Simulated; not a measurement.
**What sets the C vacancy content of Ti2C**

The calculation used an electronic-structure code, DFT PBE, scalar-relativistic, plane waves, PAW.

Plane waves to 420 eV, a k mesh through Γ of 6×6×4 on the computed 23-atom cell and Gaussian smearing (0.10 eV); no spin polarisation.

The ordered crystal (Fd-3m, 13.42 Å³/atom, no gap on the mesh), relaxed at this level:

```cif
data_structure
_symmetry_space_group_name_H-M 'P 1'
_symmetry_Int_Tables_number 1
_cell_length_a 6.1062
_cell_length_b 6.1062
_cell_length_c 6.1062
_cell_angle_alpha 60.000
_cell_angle_beta 60.000
_cell_angle_gamma 60.000
_cell_volume 160.99
loop_
_atom_site_label
_atom_site_type_symbol
_atom_site_fract_x
_atom_site_fract_y
_atom_site_fract_z
_atom_site_occupancy
Ti1 Ti 0.85631 0.38123 0.38123 1
Ti2 Ti 0.38123 0.38123 0.38123 1
Ti3 Ti 0.38123 0.38123 0.85631 1
Ti4 Ti 0.86877 0.39369 0.86877 1
Ti5 Ti 0.86877 0.86877 0.86877 1
Ti6 Ti 0.39369 0.86877 0.86877 1
Ti7 Ti 0.86877 0.86877 0.39369 1
Ti8 Ti 0.38123 0.85631 0.38123 1
C1 C 0.62500 0.62500 0.62500 1
C2 C 0.12500 0.62500 0.62500 1
C3 C 0.62500 0.62500 0.12500 1
C4 C 0.62500 0.12500 0.62500 1
```

The crystal stands on its own mesh of 8×8×8. The changed cells were relaxed on coarser meshes and computed once more on meshes like the one named, which can leave forces up to 0.25 eV/Å.

The crystal forms from the elements' standard states with -0.664 eV/atom, or -1.99 eV per C. From a supercell of 24 atoms neutral C atoms were removed at random and the cells relaxed:

```
C removed energy a vacancy, C-rich (eV) volume / perfect gap on mesh (eV)
        1                           2.87             0.987              0.00
        2                           2.68             0.972              0.00
```

Problem. Over what range can the formation energy of the neutral C vacancy move?

Solution. With k vacancies in the cell, E_v = [E(defect cell) − E(perfect cell)]/k + μ(C). With μ counted from the standard state, the compound is stable against the two elements for -1.99 eV ≤ Δμ ≤ 0, so for the most dilute cell E_v runs from 2.87 eV (C-rich) to 2.87 − 1.99 = 0.88 eV (Ti-rich). At 1000 K the site fraction 1/[1 + exp(E_v/k_BT)] spans 4e-15 to 4e-5. Other phases of the two elements can narrow the range. Vacancies of Ti, antisites and interstitials weren't computed and can be far cheaper. Even the most dilute cell lacks 12.5 % of its C, far from an isolated defect.

With 2 vacancies the cost is 2.68 eV each against 2.87 eV: in these draws vacancies lower each other's cost, a drive to cluster or to part into a phase poorer in C.

Cost: 5 runs of about 9.4 core-minutes in all (earlier runs that led there not counted), on AMD EPYC 9R45 (Zen 5) (shared hosts).